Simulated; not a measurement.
## InAs: computed property card

InAs:
```cif
data_AsIn
_chemical_formula_sum 'As1 In1'
_space_group_name_H-M_alt 'P 1'
_space_group_IT_number 1
_cell_length_a 4.26097
_cell_length_b 4.26097
_cell_length_c 4.26097
_cell_angle_alpha 60.000
_cell_angle_beta 60.000
_cell_angle_gamma 60.000
loop_
_space_group_symop_operation_xyz
  'x, y, z'
loop_
_atom_site_label
_atom_site_type_symbol
_atom_site_fract_x
_atom_site_fract_y
_atom_site_fract_z
_atom_site_occupancy
As1 As 0.75000 0.75000 0.75000 1
In1 In 0.00000 0.00000 0.00000 1
```

Space group F-43m (No. 216), zinc blende; conventional cell a = 6.026 Å, b = 6.026 Å, c = 6.026 Å, α = 90.00°, β = 90.00°, γ = 90.00°.

Method: LDA in a plane-wave PAW code. Geometry: relaxed at this level of theory. Other levels are named where they apply.

**Cell and energy**

- Volume per atom: 27.35 Å³
- Density: 5.76 g/cm³
- Formation energy from the elements (no fitted shifts): -0.20 eV/atom

**Electronic structure**

- Electronic character: no gap, with almost no states at the Fermi level (zero-gap or semimetallic)
- Density of states at the Fermi level: 0.00 states/eV per atom (mean over ±0.08 eV)

**Mechanics**

Bulk modulus (Birch–Murnaghan fit): 60.0 GPa
Pressure derivative B′: 4.7
Elastic constants (relaxed ions, GPa): C11 = 84.4, C12 = 47.9, C44 = 37.9
Mechanical stability: stable (all eigenvalues of C positive)
Hill bulk and shear moduli: 60.1 and 28.3 GPa
Young's modulus: 73.3 GPa
Poisson's ratio: 0.30
Debye temperature from the elastic constants: 244 K

**Phonons**

Highest zone-centre frequency: 215 cm⁻¹
Zone-centre stability: no imaginary mode at Γ

Measured values beside these (the calculation is for a static lattice, so differences also hold thermal and zero-point effects unless the basis says static lattice):

```tsv
quantity	measured	LDA	basis and source
gap (eV)	0.44	0.00 (no spin–orbit coupling)	E0, Γ; static lattice; as given in arXiv:2302.06325
a (Å)	6.047	6.026	static lattice; 0 K; static lattice: zero-point anharmonic expansion removed; as given in Daniel Mejia-Rodriguez, S. B. Trickey, Physical review. B. (2018), arXiv:1807.09216
B₀ (GPa)	58.6	60.0	static lattice; 0 K; 0 K value with the zero-point phonon effect removed; as given in Daniel Mejia-Rodriguez, S. B. Trickey, Physical review. B. (2018), arXiv:1807.09216
G_Hill (GPa)	29.5	28.3	temperature not stated; as given in Cormac Toher, Corey Oses, Jose J. Plata et al., Physical Review Materials (2017), arXiv:1611.05714
C11 (GPa)	83.3	84.4	temperature not stated; as given in arXiv:1811.08464
C12 (GPa)	45.0	47.9	temperature not stated; as given in M. Råsander, M. A. Moram, The Journal of Chemical Physics (2015), arXiv:1505.02379
C44 (GPa)	39.6	37.9	temperature not stated; as given in arXiv:1811.08464
ω_TO (cm⁻¹)	217	215	room temperature; as given in arXiv:1704.04770
ΔH_f (eV/atom)	-0.31	-0.20	room temperature; 298 K; as given in Yubo Zhang, Daniil A. Kitchaev, Julia Yang et al., npj Computational Materials (2018), doi:10.1038/s41524-018-0065-z
```

The cell was relaxed with LDA under the symmetry of its start. As this level gives no gap, shear constants depend on the k-mesh and smearing (Fermi–Dirac, 0.1 eV here). As this level gives no gap, phonon frequencies hold no LO–TO term and depend on the k-mesh and smearing (Fermi–Dirac, 0.1 eV here). The references are the lowest solids computed at this level, not always the standard phases. Scalar-relativistic: spin–orbit coupling is off unless named, which matters more the heavier the elements.

Potentials: the later of the program's two PAW sets.
